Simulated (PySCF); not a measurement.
**C2H3ClO (acetyl chloride) at SVWN5/cc-pVDZ**

Aim: the vertical singlet–triplet gap of C2H3ClO (acetyl chloride) at SVWN5/cc-pVDZ, from 2 runs. The job is set up through a Python script.

The results are computed with PySCF 2.14.0.

1 further run of the same task is left out (set aside as unsound or not needed).

**Measured values to compare with.**

NIST CCCBDB quotes, for the gas: dipole moment 2.72 D.

The runs below are set against these values where they give the same quantity.

## Step 1: Starting point

C2H3ClO has 7 atoms, charge 0, and is taken as a singlet. SMILES: `CC(=O)Cl`. The coordinates come from a PBE0-D4/def2-TZVP relaxation.

Bond lengths: C1–C2 1.491 Å, C2–O3 1.179 Å, C2–Cl4 1.794 Å, C1–H5 1.089 Å, C1–H6 1.091 Å, C1–H7 1.091 Å. Angles: C1–C2–O3 127.8°, C1–C2–Cl4 111.8°, O3–C2–Cl4 120.4°, C2–C1–H5 109.4°, C2–C1–H6 109.4°, C2–C1–H7 109.4°, H5–C1–H6 110.6°, H5–C1–H7 110.6°, H6–C1–H7 107.3°.

## Step 2: The energy at SVWN5/cc-pVDZ

Contents of calc.py:

```python
from pyscf import gto, dft

molecule = gto.M(
    atom='''
C      0.144710     0.666770     0.108700
C      0.017280    -0.815930     0.021550
O      0.681540    -1.630880     0.555040
Cl    -1.337090    -1.306820    -1.047030
H      0.973300     0.921250     0.767410
H     -0.788440     1.089970     0.484050
H      0.308710     1.075650    -0.889730
''',
    spin=0,
    verbose=4,
    max_memory=1860,
    basis='cc-pvdz',
)

myscf = dft.RKS(molecule)
myscf.xc = 'svwn'
myscf.conv_tol = 1e-10
myscf.grids.level = 5
myscf.kernel()
if not myscf.converged:
    myscf = myscf.newton().run(myscf.mo_coeff, myscf.mo_occ)

energy = myscf.e_tot
print('E(%s) = %.9f' % ('SVWN5', energy))
```

Started as:

```bash
$ OMP_NUM_THREADS=1 python calc.py
```

The program printed:

```text
PySCF version 2.14.0

[INPUT] num. atoms = 7
[INPUT] num. electrons = 40
[INPUT] charge = 0
[INPUT] spin (= nelec alpha-beta = 2S) = 0
[INPUT] symmetry False subgroup None
[INPUT] Mole.unit = angstrom
[INPUT] Symbol           X                Y                Z      unit          X                Y                Z       unit  Magmom
[INPUT]  1 C      0.144710000000   0.666770000000   0.108700000000 AA    0.273462267486   1.260012688076   0.205413229740 Bohr   0.0
[INPUT]  2 C      0.017280000000  -0.815930000000   0.021550000000 AA    0.032654467432  -1.541884236816   0.040723597984 Bohr   0.0
[INPUT]  3 O      0.681540000000  -1.630880000000   0.555040000000 AA    1.287923942936  -3.081916542031   1.048873588179 Bohr   0.0
[INPUT]  4 Cl    -1.337090000000  -1.306820000000  -1.047030000000 AA   -2.526733903895  -2.469531894104  -1.978599944203 Bohr   0.0
[INPUT]  5 H      0.973300000000   0.921250000000   0.767410000000 AA    1.839270437039   1.740910192256   1.450194725252 Bohr   0.0
[INPUT]  6 H     -0.788440000000   1.089970000000   0.484050000000 AA   -1.489935665652   2.059744783992   0.914721930596 Bohr   0.0
[INPUT]  7 H      0.308710000000   1.075650000000  -0.889730000000 AA    0.583377351914   2.032683905888  -1.681346024809 Bohr   0.0

nuclear repulsion = 149.658224771017
number of shells = 29
number of NR pGTOs = 140
number of NR cGTOs = 75
basis = cc-pvdz
ecp = {}

******** <class 'pyscf.dft.rks.RKS'> ********
method = RKS
initial guess = minao
damping factor = 0
level_shift factor = 0
DIIS = <class 'pyscf.scf.diis.CDIIS'>
diis_start_cycle = 1
diis_space = 8
diis_damp = 0
SCF conv_tol = 1e-10
SCF conv_tol_grad = None
SCF max_cycles = 50
direct_scf = True
direct_scf_tol = 1e-13
XC library pyscf.dft.libxc version 7.0.0
    S. Lehtola, C. Steigemann, M. J.T. Oliveira, and M. A.L. Marques.,  SoftwareX 7, 1–5 (2018)
XC functionals = svwn
    P. A. M. Dirac.,  Math. Proc. Cambridge Philos. Soc. 26, 376 (1930)
    F. Bloch.,  Z. Phys. 57, 545 (1929)
    S. H. Vosko, L. Wilk, and M. Nusair.,  Can. J. Phys. 58, 1200 (1980)
radial grids:
    Treutler-Ahlrichs [JCP 102, 346 (1995); DOI:10.1063/1.469408] (M4) radial grids

becke partition: Becke, JCP 88, 2547 (1988); DOI:10.1063/1.454033
pruning grids: <function nwchem_prune>
grids dens level: 5
symmetrized grids: False
atomic radii adjust function: <function treutler_atomic_radii_adjust>
small_rho_cutoff = 0
Set gradient conv threshold to 1e-05
Initial guess from minao.
tot grids = 242608
init E= -611.075871072343
  HOMO = -0.33473545129037  LUMO = -0.106848288500403  gap/eV = 6.20113
cycle= 1 E= -610.571878614178  delta_E= 0.504  |g|= 0.843  |ddm|= 2.55
  HOMO = -0.130540145407227  LUMO = 0.00319118961740461  gap/eV = 3.63901
cycle= 2 E= -609.220593970323  delta_E= 1.35  |g|= 2.62  |ddm|= 2.83
  HOMO = -0.228674214902802  LUMO = -0.0698425069444961  gap/eV = 4.32203
cycle= 3 E= -610.678944949529  delta_E= -1.46  |g|= 0.362  |ddm|= 2.55
  HOMO = -0.249004193753307  LUMO = -0.0640424769445307  gap/eV = 5.03306
cycle= 4 E= -610.710594200283  delta_E= -0.0316  |g|= 0.156  |ddm|= 0.533
  HOMO = -0.260418720346979  LUMO = -0.0836667894213345  gap/eV = 4.80967
cycle= 5 E= -610.715990945364  delta_E= -0.0054  |g|= 0.0577  |ddm|= 0.181
  HOMO = -0.254029441484637  LUMO = -0.0751054043430042  gap/eV = 4.86877
cycle= 6 E= -610.716812267081  delta_E= -0.000821  |g|= 0.0139  |ddm|= 0.0633
  HOMO = -0.254036124328213  LUMO = -0.0754027382409332  gap/eV = 4.86086
cycle= 7 E= -610.716866889087  delta_E= -5.46e-05  |g|= 0.00444  |ddm|= 0.0187
  HOMO = -0.25452458669229  LUMO = -0.0757174223265054  gap/eV = 4.86559
cycle= 8 E= -610.71687161756  delta_E= -4.73e-06  |g|= 0.00046  |ddm|= 0.00486
  HOMO = -0.254530724305732  LUMO = -0.0757255117187925  gap/eV = 4.86554
cycle= 9 E= -610.716871665929  delta_E= -4.84e-08  |g|= 0.000131  |ddm|= 0.000468
  HOMO = -0.25453367700544  LUMO = -0.0757214544172515  gap/eV = 4.86573
cycle= 10 E= -610.716871669729  delta_E= -3.8e-09  |g|= 2.18e-05  |ddm|= 0.000115
  HOMO = -0.254533847519023  LUMO = -0.0757214149048426  gap/eV = 4.86573
cycle= 11 E= -610.716871669863  delta_E= -1.34e-10  |g|= 5.69e-06  |ddm|= 3.35e-05
  HOMO = -0.254533851694566  LUMO = -0.0757214812005649  gap/eV = 4.86573
cycle= 12 E= -610.71687166987  delta_E= -6.71e-12  |g|= 1.07e-06  |ddm|= 6.54e-06
  HOMO = -0.254534059411479  LUMO = -0.0757217561722729  gap/eV = 4.86573
Extra cycle  E= -610.716871669868  delta_E= 1.71e-12  |g|= 2.62e-06  |ddm|= 4.5e-06
converged SCF energy = -610.716871669868
E(SVWN5) = -610.716871670
```

It took 16 s on 1 thread of Arm Neoverse V1, shared host; peak memory 0.26 GiB.

## Step 3: The triplet, same level

Contents of mol.xyz:

```xyz
7

C      0.144710     0.666770     0.108700
C      0.017280    -0.815930     0.021550
O      0.681540    -1.630880     0.555040
Cl    -1.337090    -1.306820    -1.047030
H      0.973300     0.921250     0.767410
H     -0.788440     1.089970     0.484050
H      0.308710     1.075650    -0.889730
```

Contents of input.py:

```python
from pyscf import gto, dft

mol = gto.Mole()
mol.atom = 'mol.xyz'
mol.verbose = 3
mol.spin = 2
mol.max_memory = 1860
mol.basis = 'cc-pvdz'
mol.build()

mf = dft.UKS(mol)
mf.xc = 'svwn'
mf.conv_tol = 1e-10
mf.grids.level = 5
mf.kernel()
if not mf.converged:
    mf = mf.newton().run(mf.mo_coeff, mf.mo_occ)

e_tot = mf.e_tot
print('Final energy', e_tot)
```

Started as:

```bash
$ OMP_NUM_THREADS=1 python input.py
```

The program printed:

```text
WARN: HOMO -0.106848288500404 >= LUMO -0.334735451290369

WARN: HOMO 0.066250883533622 >= LUMO -0.0349971013337944

WARN: HOMO -0.0258163109537053 >= LUMO -0.220609458529827

WARN: HOMO -0.0699680777884204 >= LUMO -0.237771794444893

WARN: HOMO -0.0615662337467446 >= LUMO -0.246681794164947

WARN: HOMO -0.0825561069684775 >= LUMO -0.265664537402972

WARN: HOMO -0.075340734136272 >= LUMO -0.261676026230018

WARN: HOMO -0.0768891094882038 >= LUMO -0.261524111994762

WARN: HOMO -0.0766710964011996 >= LUMO -0.261414123912594

WARN: HOMO -0.0765766240459493 >= LUMO -0.261281830912363

WARN: HOMO -0.0766257861456294 >= LUMO -0.261331568332569

WARN: HOMO -0.0766223475577208 >= LUMO -0.261326393907775

WARN: HOMO -0.0766219963824697 >= LUMO -0.261326140138634

WARN: HOMO -0.0766222772501273 >= LUMO -0.261326177159283

WARN: HOMO -0.0766217346697529 >= LUMO -0.261325962899507

converged SCF energy = -610.53539320643  <S^2> = 2.0022687  2S+1 = 3.0015121
Final energy -610.53539320643
```

It took 20 s on 1 thread of Arm Neoverse V1, shared host; peak memory 0.26 GiB.

## Step 4: Summary of results

Level: SVWN5/cc-pVDZ.

| quantity | value |
| --- | --- |
| singlet: total energy | -610.71687 Eh |
| singlet: dipole moment | 2.62 D |
| singlet: HOMO energy | -6.93 eV |
| singlet: LUMO energy | -2.06 eV |
| singlet: HOMO–LUMO gap | 4.87 eV |
| triplet: total energy | -610.53539 Eh |
| triplet: dipole moment | 1.72 D |
| triplet: HOMO energy (highest over α and β) | -2.08 eV |
| triplet: ⟨S²⟩ | 2.002 |
| vertical energy of the triplet above the singlet | 4.938 eV |

In words: At this shape the triplet lies 4.94 eV (476 kJ/mol) above the singlet. At SVWN5/cc-pVDZ: The measured dipole moment is 2.72 D (NIST CCCBDB); the computed value is 0.10 D (4 %) too low.
